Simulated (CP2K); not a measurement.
# revPBE-D3(BJ)/TZV2P-MOLOPT-PBE-GTH (core potential) run of C2H2O (ethenone)

Wanted: a single-point energy of C2H2O (ethenone). 

The calculation is run with CP2K 2026.2.

1 further run of the same task is left out (set aside as unsound or not needed).

**What was measured.**

From NIST CCCBDB, for the gas: dipole moment 1.42 D.

The results are compared with them further down.

### 1 The structure to begin with

C2H2O: 5 atoms, total charge 0, spin state singlet. As SMILES, `C=C=O`. The shape is that of a PBE0-D4/def2-TZVP optimisation.

Bond lengths: C1–C2 1.307 Å, C2–O3 1.156 Å, C1–H4 1.080 Å, C1–H5 1.080 Å. Angles: C1–C2–O3 180.0°, C2–C1–H4 119.5°, C2–C1–H5 119.5°, H4–C1–H5 121.1°.

### 2 The energy at revPBE-D3(BJ)/TZV2P-MOLOPT-PBE-GTH (core potential)

molecule.xyz reads:

```xyz
5

C     -0.361800     0.279000    -0.270700
C      0.535300    -0.429800     0.362500
O      1.329000    -1.057000     0.922700
H     -1.204100    -0.217300    -0.729100
H     -0.248500     1.351400    -0.326800
```

gas.inp reads:

```
&GLOBAL
  PROJECT gas
  RUN_TYPE ENERGY
  PRINT_LEVEL MEDIUM
&END GLOBAL
&FORCE_EVAL
  METHOD QUICKSTEP
  &DFT
    BASIS_SET_FILE_NAME BASIS_MOLOPT_UZH
    POTENTIAL_FILE_NAME POTENTIAL_UZH
    &QS
      METHOD GPW
      EPS_DEFAULT 1.0E-10
    &END QS
    ! plane-wave cutoff in Ry
    &MGRID
      CUTOFF 400
      REL_CUTOFF 50
      NGRIDS 4
    &END MGRID
    &POISSON
      PERIODIC NONE
      POISSON_SOLVER WAVELET
    &END POISSON
    &SCF
      SCF_GUESS ATOMIC
      EPS_SCF 1.0E-06
      MAX_SCF 40
      &OT
        MINIMIZER CG
        PRECONDITIONER FULL_ALL
      &END OT
      &OUTER_SCF
        EPS_SCF 1.0E-06
        MAX_SCF 10
      &END OUTER_SCF
    &END SCF
    ! functional
    &XC
      &XC_FUNCTIONAL
        &PBE
          PARAMETRIZATION REVPBE
        &END PBE
      &END XC_FUNCTIONAL
      &VDW_POTENTIAL
        POTENTIAL_TYPE PAIR_POTENTIAL
        &PAIR_POTENTIAL
          TYPE DFTD3(BJ)
          PARAMETER_FILE_NAME dftd3.dat
          REFERENCE_FUNCTIONAL revPBE
          R_CUTOFF 15
        &END PAIR_POTENTIAL
      &END VDW_POTENTIAL
    &END XC
    ! extra output
    &PRINT
      &MOMENTS
        PERIODIC F
        REFERENCE COM
        MAX_MOMENT 1
      &END MOMENTS
      &MO_CUBES
        NLUMO 5
        NHOMO -1
        WRITE_CUBE F
      &END MO_CUBES
      &HIRSHFELD OFF
      &END HIRSHFELD
    &END PRINT
  &END DFT
  &SUBSYS
    &CELL
      ABC 12.5 12.5 12.5
      PERIODIC NONE
    &END CELL
    &TOPOLOGY
      COORD_FILE_NAME molecule.xyz
      COORD_FILE_FORMAT XYZ
      &CENTER_COORDINATES
      &END CENTER_COORDINATES
    &END TOPOLOGY
    &KIND C
      BASIS_SET TZV2P-MOLOPT-PBE-GTH-q4
      POTENTIAL GTH-PBE-q4
    &END KIND
    &KIND O
      BASIS_SET TZV2P-MOLOPT-PBE-GTH-q6
      POTENTIAL GTH-PBE-q6
    &END KIND
    &KIND H
      BASIS_SET TZV2P-MOLOPT-PBE-GTH-q1
      POTENTIAL GTH-PBE-q1
    &END KIND
  &END SUBSYS
&END FORCE_EVAL
```

On the command line:

```console
$ OMP_NUM_THREADS=1 cp2k.psmp -i gas.inp > gas.out 2>&1
```

What it wrote:

```text
CP2K| version string:                                       CP2K version 2026.2
 CP2K| Input file name                                                   gas.inp

 GLOBAL| Basis set file name                                    BASIS_MOLOPT_UZH
 GLOBAL| Potential file name                                       POTENTIAL_UZH
 GLOBAL| Coordinate file name                                       molecule.xyz
 GLOBAL| Method name                                                        CP2K
 GLOBAL| Project name                                                        gas
 GLOBAL| Run type                                                         ENERGY
 GLOBAL| FFT library                                                       FFTW3
 GLOBAL| Diagonalization library                                       ScaLAPACK
 GLOBAL| Global print level                                               MEDIUM
 GLOBAL| Total number of message passing processes                             1
 GLOBAL| Number of threads for this process                                    1
 GLOBAL| CPU model name                                                  UNKNOWN

 CELL| Volume [angstrom^3]:                                          1953.125000
 CELL| Vector a [angstrom]:      12.500     0.000     0.000   |a| =    12.500000
 CELL| Vector b [angstrom]:       0.000    12.500     0.000   |b| =    12.500000
 CELL| Vector c [angstrom]:       0.000     0.000    12.500   |c| =    12.500000
 CELL| Angle (b,c), alpha [degree]:                                    90.000000
 CELL| Angle (a,c), beta  [degree]:                                    90.000000
 CELL| Angle (a,b), gamma [degree]:                                    90.000000
 CELL| Numerically orthorhombic:                                             YES
 CELL| Periodicity                                                          NONE

 GENERATE|  Preliminary Number of Bonds generated:                             0
 GENERATE|  Achieved consistency in connectivity generation.

 DFT| Spin restricted Kohn-Sham (RKS) calculation                            RKS
 DFT| Multiplicity                                                             1
 DFT| Number of spin states                                                    1
 DFT| Charge                                                                   0
 DFT| Self-interaction correction (SIC)                                       NO
 DFT| Cutoffs: density                                              1.000000E-10
 DFT|          gradient                                             1.000000E-10
 DFT|          tau                                                  1.000000E-10
 DFT|          cutoff_smoothing_range                               0.000000E+00
 DFT| XC density smoothing                                                  NONE
 DFT| XC derivatives                                                          PW

 FUNCTIONAL| PBE:

 vdW POTENTIAL|                                                   Pair Potential
 vdW POTENTIAL|          DFT-D3 (Version 3.1)
 vdW POTENTIAL|          Potential Form: S. Grimme et al, JCP 132: 154104 (2010)
 vdW POTENTIAL|          BJ Damping: S. Grimme et al, JCC 32: 1456 (2011)
 vdW POTENTIAL|          Cutoff Radius [Bohr]:                             28.35
 vdW POTENTIAL|          s6 Scaling Factor:                               1.0000
 vdW POTENTIAL|          a1 Damping Factor:                               0.5238
 vdW POTENTIAL|          s8 Scaling Factor:                               2.3550
 vdW POTENTIAL|          a2 Damping Factor:                               3.5016
 vdW POTENTIAL|          Cutoff for CN calculation:                   0.1000E-05

 QS| Method:                                                                 GPW
 QS| Density plane wave grid type                        NON-SPHERICAL FULLSPACE
 QS| Number of grid levels:                                                    4
 QS| Density cutoff [a.u.]:                                                200.0
 QS| Multi grid cutoff [a.u.]: 1) grid level                               200.0
 QS|                           2) grid level                                66.7
 QS|                           3) grid level                                22.2
 QS|                           4) grid level                                 7.4
 QS| Grid level progression factor:                                          3.0
 QS| Relative density cutoff [a.u.]:                                        25.0
 QS| Interaction thresholds: eps_pgf_orb:                                1.0E-05
 QS|                         eps_filter_matrix:                          0.0E+00
 QS|                         eps_core_charge:                            1.0E-12
 QS|                         eps_rho_gspace:                             1.0E-10
 QS|                         eps_rho_rspace:                             1.0E-10
 QS|                         eps_gvg_rspace:                             1.0E-05
 QS|                         eps_ppl:                                    1.0E-02
 QS|                         eps_ppnl:                                   1.0E-07

 ATOMIC KIND INFORMATION

  1. Atomic kind: C                                     Number of atoms:       2

     Orbital Basis Set                                   TZV2P-MOLOPT-PBE-GTH-q4

       Number of orbital shell sets:                                           1
[... 115 lines left out ...]
 Atomic guess: The first density matrix is obtained in terms of atomic orbitals
               and electronic configurations assigned to each atomic kind

 [... atomic calculations of the guess ...]

 Re-scaling the density matrix to get the right number of electrons
                  # Electrons              Trace(P)               Scaling factor
                           16                16.000                        1.000

 Number of electrons:                                                         16
 Number of occupied orbitals:                                                  8
 Number of molecular orbitals:                                                 8

 Number of orbital functions:                                                115
 Number of independent orbital functions:                                    115

 SCF WAVEFUNCTION OPTIMIZATION

  ----------------------------------- OT ---------------------------------------
  Minimizer      : CG                  : conjugate gradient
  Preconditioner : FULL_ALL            : diagonalization, state selective
  Precond_solver : DEFAULT
  Line search    : 2PNT                : 2 energies, one gradient
  stepsize       :    0.15000000                  energy_gap     :    0.08000000
  eps_taylor     :   0.10000E-15                  max_taylor     :             4
  ----------------------------------- OT ---------------------------------------

  Step     Update method      Time    Convergence         Total energy    Change
  ------------------------------------------------------------------------------
     1 OT CG       0.15E+00    3.2     0.19173265       -25.9890119861 -2.60E+01
     - OT LS       0.91E-01    1.7                      -26.8898833664
     2 OT CG       0.91E-01    2.7     0.15510937       -27.3265331606 -1.34E+00
[... 49 lines of this table left out ...]
    27 OT CG       0.12E+00    2.7     0.00000087       -28.5925136905 -1.12E-10

  *** SCF run converged in    27 steps ***

  Electronic density on regular grids:        -16.0000000002       -0.0000000002
  Core density on regular grids:               15.9999999991       -0.0000000009
  Total charge density on r-space grids:       -0.0000000011
  Total charge density g-space grids:          -0.0000000011

  Overlap energy of the core charge distribution:               0.00000429183653
  Self energy of the core charge distribution:                -71.01770726780869
  Core Hamiltonian energy:                                     21.15992898174414
  Hartree energy:                                              28.94561287126132
  Exchange-correlation energy:                                 -7.67459308713430
  Dispersion energy:                                           -0.00575948037430

  Total energy:                                               -28.59251369047529

  outer SCF iter =    1 RMS gradient =   0.87E-06 energy =        -28.5925136905
  outer SCF loop converged in   1 iterations or   53 steps

 !-----------------------------------------------------------------------------!
                     Mulliken Population Analysis

 #  Atom  Element  Kind  Atomic population                           Net charge
       1     C        1          4.096538                             -0.096538
       2     C        1          3.493222                              0.506778
       3     O        2          6.508402                             -0.508402
       4     H        3          0.950887                              0.049113
       5     H        3          0.950951                              0.049049
 # Total charge                             16.000000                  0.000000

 !-----------------------------------------------------------------------------!

 ELECTRIC/MAGNETIC MOMENTS
  Reference Point [Bohr]             12.67650476     10.74234909     12.29322776
  Charges
    Electronic=    -16.00000000    Core=    16.00000000    Total=     0.00000000
  Dipoles are based on the traditional operator.
  Dipole moment [Debye]
    X= -0.9416660E+00 Y=  0.7442394E+00 Z= -0.6646715E+00  Total=      1.3720114

  Eigenvalues of the occupied subspace spin            1
 ---------------------------------------------
      -1.03820045     -0.70927878     -0.48449317     -0.44369570
      -0.43750138     -0.40537149     -0.36792916     -0.21356605
 Fermi Energy [eV] :   -5.811428

  Using OT eigensolver for additional unoccupied orbitals spin            1
  Lowest Eigenvalues of the unoccupied subspace spin            1
 -----------------------------------------------------
 WARNING : did not converge in ot_eigensolver
 number of iterations          299  exceeded maximum
 current gradient / target gradient   7.9616737535037889E-004  /    1.0000000000000001E-005
      -0.07259218      0.02073167      0.04321509      0.11893451
       0.12023998

 HOMO - LUMO gap [eV] :    3.836094

 ENERGY| Total FORCE_EVAL ( QS ) energy [hartree]            -28.592513690475293

 MEMORY| Estimated peak process memory [MiB]                                1316

 -------------------------------------------------------------------------------
 ----                             MULTIGRID INFO                            ----
 -------------------------------------------------------------------------------
 count for grid        1:          31402          cutoff [a.u.]          200.00
 count for grid        2:          15714          cutoff [a.u.]           66.67
 count for grid        3:           8288          cutoff [a.u.]           22.22
 count for grid        4:           3027          cutoff [a.u.]            7.41
 total gridlevel count  :          58431

 -------------------------------------------------------------------------------
 -                                                                             -
 -                                T I M I N G                                  -
 -                                                                             -
 -------------------------------------------------------------------------------
 SUBROUTINE                       CALLS  ASD         SELF TIME        TOTAL TIME
                                MAXIMUM       AVERAGE  MAXIMUM  AVERAGE  MAXIMUM
 CP2K                                 1  1.0    0.217    0.217  120.747  120.747
 qs_energies                          1  2.0    0.000    0.000  119.620  119.620
 scf_env_do_scf                       1  3.0    0.000    0.000  117.971  117.971
 scf_env_do_scf_inner_loop           53  4.0    0.004    0.004  114.729  114.729
 qs_ks_update_qs_env                 54  5.0    0.000    0.000  100.868  100.868
 rebuild_ks_matrix                   53  6.0    0.000    0.000  100.864  100.864
 qs_ks_build_kohn_sham_matrix        53  7.0    0.006    0.006  100.864  100.864
 fft_wrap_pw1pw2                    779  9.9    0.013    0.013   66.873   66.873
 fft_wrap_pw1pw2_200                536 11.3    9.244    9.244   65.079   65.079
 qs_vxc_create                       53  8.0    0.001    0.001   52.008   52.008
 pw_poisson_solve                    53  8.0    3.083    3.083   39.893   39.893
 xc_rho_set_and_dset_create          53 10.0    0.543    0.543   35.019   35.019
 xc_vxc_pw_create                    27  9.0    0.551    0.551   34.651   34.651
 fft3d_s                            780 11.9   33.045   33.045   33.053   33.053
 xc_pw_derive                       240 11.0    0.003    0.003   30.801   30.801
 -------------------------------------------------------------------------------

 -------------------------------------------------------------------------------
```

Run time: 2 min. Hardware: 1 thread of Arm Neoverse V2, shared host; peak memory 1.4 GiB.

### 3 Outcome

Level: revPBE-D3(BJ)/TZV2P-MOLOPT-PBE-GTH (core potential).

```
         quantity          value
     total energy   -28.59251 Eh
    dipole moment         1.37 D
      HOMO energy       -5.81 eV
      LUMO energy       -1.98 eV
    HOMO–LUMO gap        3.84 eV
dispersion energy  -15.12 kJ/mol
```

Experiment gives 1.42 D for the dipole moment (NIST CCCBDB), so the computed value is 0.05 D (3 %) too low.
